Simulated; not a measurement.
# C₃H₇F: single points with varied inputs, part 2 of 2

Gaussian basis; the settings change from run to run.

### 6 CCSD/def2-SVPD

Options: the search for lower states set to light.

File in.yaml:

```yaml
crystal:
  periodic: [false, false, false]
  atoms:
    - {symbol: C, position_ang: [-0.283192, 1.240348, -0.151814]}
    - {symbol: C, position_ang: [0.477658, -0.050168, -0.401251]}
    - {symbol: C, position_ang: [0.013990, -1.189336, 0.469613]}
    - {symbol: F, position_ang: [-1.313373, -1.491838, 0.203208]}
    - {symbol: H, position_ang: [-1.350594, 1.103127, -0.333383]}
    - {symbol: H, position_ang: [0.069831, 2.039593, -0.806352]}
    - {symbol: H, position_ang: [-0.160449, 1.576122, 0.881757]}
    - {symbol: H, position_ang: [0.384433, -0.351625, -1.449523]}
    - {symbol: H, position_ang: [1.547458, 0.093604, -0.211583]}
    - {symbol: H, position_ang: [0.081105, -0.930614, 1.532198]}
    - {symbol: H, position_ang: [0.598631, -2.096114, 0.287631]}
basis:
  gaussian: {orbitals: def2-SVPD}
hamiltonian: {xc: {name: HF}}
correlation: {method: ccsd}
scf: {lower_state_search: light}
```

Run with:

```bash
dft run in.yaml --threads 4 --pin off --events-out ev --progress --plain --max-ram 10444MiB
```

Standard output, shortened:

```text
Functional definition: HF
  name "HF"
  cite "Fock, Z. Phys. 61, 126 (1930) doi:10.1007/BF01340294"
  parent pbe
[...]
1380 factors; integrals over basis functions are off by at most 1.0e-3 eV
[...]
mean field -5903.88482947 eV, -216.9637656861 hartree, gradient 5.7e-6 eV, S^2 0.000000; 0 other end points of the search recorded, 0 dependent functions left out
4 core orbitals not correlated: weight in the atoms' cores, before any rotation towards them, 1.000 or more for the frozen orbitals, at most 0.000 for the correlated occupied ones
reference -5903.88482947 eV, -216.9637656861 hartree; 13, 13 occupied and 122, 122 virtual orbitals, 1380 factors
second order -17.57819128 eV of doubles, -0.00000000 eV of singles
cycle   1  -18.29634383 eV  change   -7.2e-1 eV  update   9.0e-2
[...]
cycle   8  -18.83072609 eV  change    1.3e-5 eV  update   2.4e-5
Total energy: -5922.71555556 eV, -217.6557821060 hartree
```

It took 4 s on 4 threads of Intel Xeon Platinum 8175M at 2.50GHz, shared host; peak memory 1.1 GiB.

T1 0.010.

### 7 B97M-V/cc-pVTZ-DK

This run has charge +1, multiplicity 2, relativity set to none.

in.yaml, as its differences from that of step 6:

```diff
@@ -15,5 +15,5 @@
 basis:
-  gaussian: {orbitals: def2-SVPD}
-hamiltonian: {xc: {name: HF}}
-correlation: {method: ccsd}
-scf: {lower_state_search: light}
+  gaussian: {orbitals: cc-pVTZ-DK}
+total_charge: 1
+magnetization: {spin_polarized: true, initial_magnetization: 1}
+hamiltonian: {xc: {name: B97M-V}, pseudopotentials: {relativity: none}}
```

Same command.

Standard output, shortened:

```text
Functional definition: B97M-V
  name "B97M-V"
  cite "Mardirossian & Head-Gordon, J. Chem. Phys. 142, 074111 (2015) doi:10.1063/1.4907719"
  cite "Becke, J. Chem. Phys. 107, 8554 (1997) doi:10.1063/1.475007"
  cite "Vydrov & Van Voorhis, J. Chem. Phys. 133, 244103 (2010) doi:10.1063/1.3521275"
  # Of w^i u^j: cxij and so on, Table III.
[...]
  gx(w, u) = cx00 + cx01*u + cx02*u^2 + (cx10 + cx11*u)*w
  gss(w, u) = css00 + css02*u^2 + css10*w + (css32*w^3 + css42*w^4)*u^2
  gos(w, u) = cos00 + cos01*u + cos03*u^3 + cos10*w + cos32*w^3*u^2
[...]
      + integral(e_c_pw_mod_opposite_spin*gos(b97_w_opposite, b97_u_opposite)) + vv10(b, c)
1061 factors; their error is unknown
[...]
mean field -5931.76258766 eV, -217.9882544033 hartree, gradient 8.0e-6 eV, S^2 0.751829; 8 other end points of the search recorded, 0 dependent functions left out
reference -5931.76263642 eV, -217.9882561951 hartree; 17, 16 occupied and 201, 202 virtual orbitals, 1061 factors
WARN: the results are in doubt because the basis set is contracted for relativity, which is off
Total energy: -5931.76263642 eV, -217.9882561951 hartree
In doubt: the basis set is contracted for relativity, which is off
```

Wall time 27 s (4 threads of Intel Xeon Platinum 8175M at 2.50GHz, shared host); peak memory 0.84 GiB.

⟨S²⟩ 0.752. The log holds a warning on this run.

### 8 HSE06/cc-pVTZ

Set apart from the defaults: a grid of angular degree 11.

in.yaml, as its differences from that of step 7:

```diff
@@ -15,5 +15,3 @@
 basis:
-  gaussian: {orbitals: cc-pVTZ-DK}
-total_charge: 1
-magnetization: {spin_polarized: true, initial_magnetization: 1}
-hamiltonian: {xc: {name: B97M-V}, pseudopotentials: {relativity: none}}
+  gaussian: {orbitals: cc-pVTZ, final_grid: {core_spheres: 5, valence_spheres: 4, degree: 11}}
+hamiltonian: {xc: {name: HSE06}}
```

Same command.

Standard output, shortened:

```text
Functional definition: HSE06
  name "HSE06"
  cite "Heyd, Scuseria & Ernzerhof, J. Chem. Phys. 118, 8207 (2003) doi:10.1063/1.1564060"
  cite "Krukau, Vydrov, Izmaylov & Scuseria, J. Chem. Phys. 125, 224106 (2006) doi:10.1063/1.2404663"
  cite "Heyd & Scuseria, J. Chem. Phys. 120, 7274 (2004) doi:10.1063/1.1668634"
  cite "Ernzerhof & Perdew, J. Chem. Phys. 109, 3313 (1998) doi:10.1063/1.476928"
  cite "Perdew, Burke & Ernzerhof, Phys. Rev. Lett. 77, 3865 (1996) doi:10.1103/PhysRevLett.77.3865"
  parent pbe
[...]
  # The whole range is PBE's own exchange, as in plane waves. The composition of these papers is wPBEh.
[...]
1085 factors; their error is unknown
102 factors; integrals over basis functions are off by at most 4.0e-7 eV
[...]
mean field -5937.48966004 eV, -218.1987204315 hartree, gradient 3.2e-5 eV, S^2 0.000000; 0 other end points of the search recorded, 0 dependent functions left out
reference -5937.48967232 eV, -218.1987208827 hartree; 17, 17 occupied and 201, 201 virtual orbitals, 1085 factors
Total energy: -5937.48967232 eV, -218.1987208827 hartree
```

Run time: 1.2 s. Hardware: 4 threads of Intel Xeon Platinum 8175M at 2.50GHz, shared host.

### 9 RPBE/def2-TZVPP

Options: D4 dispersion, the search for lower states set to off.

in.yaml, as its differences from that of step 8:

```diff
@@ -15,3 +15,5 @@
 basis:
-  gaussian: {orbitals: cc-pVTZ, final_grid: {core_spheres: 5, valence_spheres: 4, degree: 11}}
-hamiltonian: {xc: {name: HSE06}}
+  gaussian: {orbitals: def2-TZVPP}
+hamiltonian: {xc: {name: RPBE}, dispersion: d4}
+scf: {lower_state_search: off}
+output: {forces: true}
```

The command is unchanged.

Standard output, shortened:

```text
Functional definition: RPBE
  name "RPBE"
  cite "Hammer, Hansen & Nørskov, Phys. Rev. B 59, 7413 (1999) doi:10.1103/PhysRevB.59.7413"
  cite "Perdew, Burke & Ernzerhof, Phys. Rev. Lett. 77, 3865 (1996) doi:10.1103/PhysRevLett.77.3865"
[...]
1109 factors; their error is unknown
[...]
mean field -5944.49811876 eV, -218.4562765388 hartree, gradient 8.0e-6 eV, S^2 0.000000; 0 other end points of the search recorded, 0 dependent functions left out
[...]
reference -5944.49815949 eV, -218.4562780356 hartree; 17, 17 occupied and 205, 205 virtual orbitals, 1109 factors
Total energy: -5945.14018477 eV, -218.4798720296 hartree
Atom 0 at    -0.283192     1.240348    -0.151814 Å, force    -0.080476     0.144671     0.016823 eV/Å
Atom 1 at     0.477658    -0.050168    -0.401251 Å, force     0.161325     0.026738    -0.123229 eV/Å
Atom 2 at     0.013990    -1.189336     0.469613 Å, force     0.464593    -0.007843     0.182710 eV/Å
Atom 3 at    -1.313373    -1.491838     0.203208 Å, force    -0.886031    -0.218874    -0.164738 eV/Å
Atom 4 at    -1.350594     1.103127    -0.333383 Å, force    -0.230371    -0.019388    -0.037480 eV/Å
Atom 5 at     0.069831     2.039593    -0.806352 Å, force     0.073529     0.186858    -0.143397 eV/Å
Atom 6 at    -0.160449     1.576122     0.881757 Å, force     0.024810     0.073848     0.227635 eV/Å
Atom 7 at     0.384433    -0.351625    -1.449523 Å, force    -0.007917    -0.065514    -0.232269 eV/Å
Atom 8 at     1.547458     0.093604    -0.211583 Å, force     0.241187     0.033556     0.030965 eV/Å
Atom 9 at     0.081105    -0.930614     1.532198 Å, force     0.054854     0.071850     0.272247 eV/Å
Atom 10 at     0.598631    -2.096114     0.287631 Å, force     0.184496    -0.225901    -0.029267 eV/Å
Dipole moment:     0.324264     0.114256     0.024685 e Å
Checks for a lower state left out: stability, starts, cluster_reference, orbital_swaps, neighbouring_geometries, increment
```

Wall time 1.2 s (4 threads of Intel Xeon Platinum 8175M at 2.50GHz, shared host).

Largest force 0.927 eV/Å, dipole 1.66 D.

### 10 B97/6-31G*

Options: a point charge of 1.00 e beside it.

in.yaml, as its differences from that of step 9:

```diff
@@ -15,5 +15,4 @@
 basis:
-  gaussian: {orbitals: def2-TZVPP}
-hamiltonian: {xc: {name: RPBE}, dispersion: d4}
-scf: {lower_state_search: off}
+  gaussian: {orbitals: "6-31G*", point_charges: [{charge: 1.00, position_ang: [6.368, -0.023, 0.185]}]}
+hamiltonian: {xc: {name: B97}}
 output: {forces: true}
```

The command is unchanged.

Standard output, shortened:

```text
Functional definition: B97
  name "B97"
  cite "Becke, J. Chem. Phys. 107, 8554 (1997) doi:10.1063/1.475007"
[...]
      + integral(e_c_pw_opposite_spin*poly(b97_u_opposite, cos0, cos1, cos2))
784 factors; integrals over basis functions are off by at most 6.4e-4 eV
[...]
mean field -5939.98954224 eV, -218.2905894080 hartree, gradient 7.0e-5 eV, S^2 0.000000; 0 other end points of the search recorded, 0 dependent functions left out
[...]
reference -5939.98955649 eV, -218.2905899313 hartree; 17, 17 occupied and 57, 57 virtual orbitals, 784 factors
Total energy: -5939.98955649 eV, -218.2905899313 hartree
Atom 0 at    -0.283192     1.240348    -0.151814 Å, force    -0.102518     0.262578     0.012622 eV/Å
Atom 1 at     0.477658    -0.050168    -0.401251 Å, force     0.122717    -0.003198    -0.222739 eV/Å
Atom 2 at     0.013990    -1.189336     0.469613 Å, force    -0.356084    -0.379287     0.209146 eV/Å
Atom 3 at    -1.313373    -1.491838     0.203208 Å, force    -0.077281     0.047305    -0.070963 eV/Å
Atom 4 at    -1.350594     1.103127    -0.333383 Å, force    -0.132899    -0.044159    -0.021752 eV/Å
Atom 5 at     0.069831     2.039593    -0.806352 Å, force     0.031973     0.150295    -0.116016 eV/Å
Atom 6 at    -0.160449     1.576122     0.881757 Å, force    -0.004642     0.061190     0.172567 eV/Å
Atom 7 at     0.384433    -0.351625    -1.449523 Å, force    -0.017164    -0.039982    -0.160400 eV/Å
Atom 8 at     1.547458     0.093604    -0.211583 Å, force     0.268784     0.062375     0.032171 eV/Å
Atom 9 at     0.081105    -0.930614     1.532198 Å, force     0.094584     0.040467     0.171776 eV/Å
Atom 10 at     0.598631    -2.096114     0.287631 Å, force     0.162016    -0.159837    -0.003176 eV/Å
Dipole moment:     0.204141     0.110630     0.025855 e Å
```

Wall time 1.6 s (4 threads of Intel Xeon Platinum 8175M at 2.50GHz, shared host).

Largest force 0.561 eV/Å, dipole 1.12 D.

### 11 All runs side by side

```tsv
level	charge	multiplicity	geometry	functions	energy (eV)	time
BHLYP/def2-TZVPD	0	1	shaken	214	-5939.316	2.5 s
PBE0-DH/def2-SVP	0	1	relaxed	91	-5930.783	2 s
B2PLYP/def2-SVP	1	2	relaxed	91	-5920.001	7 s
wB97/aug-cc-pVDZ	-1	2	relaxed	155	-5941.042	36 s
CCSD/def2-SVPD	0	1	relaxed	139	-5922.716	4 s
B97M-V/cc-pVTZ-DK	1	2	relaxed	218	-5931.763	27 s
HSE06/cc-pVTZ	0	1	relaxed	218	-5937.490	1.2 s
RPBE/def2-TZVPP	0	1	relaxed	222	-5945.140	1.2 s
B97/6-31G*	0	1	relaxed, point charge	74	-5939.990	1.6 s
```

### 12 Results

What follows sums up all 2 parts.

| quantity | value |
| --- | --- |
| runs | 9 |
| quickest | HSE06/cc-pVTZ, 1.2 s |
| slowest | wB97/aug-cc-pVDZ, 36 s |
| spread of total energies, same state and geometry | 22.4 eV |
| dipole, same state and geometry | 1.66 to 1.84 D |

Run time spans a factor of 30, from HSE06/cc-pVTZ to wB97/aug-cc-pVDZ. The jobs differ in tasks and options as well as level. Total energies at one charge and spin differ by 22 eV between levels, so only differences within one level mean anything. At the PBE0-D4/def2-TZVP geometry and in the same state, runs without warnings or point charges leave forces up to 0.93 eV/Å (RPBE/def2-TZVPP), against 10.1 eV/Å where the atoms were moved.
